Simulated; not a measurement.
**Question.** Ag2O in space group Pn-3m (No. 224; Ag on 4c, O on 2a) is relaxed with the unnamed program at the PBE level (PAW). What lattice parameters of the conventional cell result?

**Answer.** a = 4.812 Å.

**Question.** Is it a metal or does it have a gap at this level?

**Answer.** No gap at this level.

Measured, for comparison: gap (eV) 1.20 [photoconductivity; temperature not stated; as given in Jiangang He, Cesare Franchini, Journal of Physics Condensed Matter (2017), arXiv:1706.08159] against 0.00; a (Å) 4.745 [0 K or low temperature; 15 K; as given in M. K. Gupta, R. Mittal, S. L. Chaplot et al., Journal of Applied Physics (2014), arXiv:1311.4701] against 4.812. The calculation is for a static lattice.

Symmetry was held in the PBE relaxation; of distortions, only those at the zone centre were tested. No spin polarisation was allowed. Spin–orbit coupling is left out.

Potentials: the later of the program's two PAW sets.
